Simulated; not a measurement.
In DFT-PBEsol with PAW potentials, CsCl in the CsCl type structure (Pm-3m) relaxes to a = 4.069 Å. Cs has 8 nearest neighbours from 3.52 Å (cubic); Cl has 8 nearest neighbours from 3.52 Å (cubic). Its formation energy from the elements is -1.96 eV/atom, with no fitted shifts.

It is gapped at this level: 5.23 eV (direct). The valence maximum lies at Γ and the conduction minimum at Γ. HSE06 on the same cell gives 6.64 eV. Gap from PBEsol with spin–orbit coupling: 5.15 eV.

An equation-of-state fit gives a bulk modulus of 18.5 GPa.

Measured, for comparison: B₀ (GPa) 18.2 [room temperature; as given in arXiv:1605.08080] against 18.5; ΔH_f (eV/atom) -2.29 [room temperature; 298 K; as given in McBride, Gordon, Reno, NASA TM-4513 (1993)] against -1.96. The calculation is for a static lattice.

The PBEsol relaxation kept the symmetry of its start. The references are the lowest solids computed at this level, not always the standard phases (solids in place of the gases). Spin–orbit coupling is left out wherever it is not named.

Potentials: the later of the program's two PAW sets.
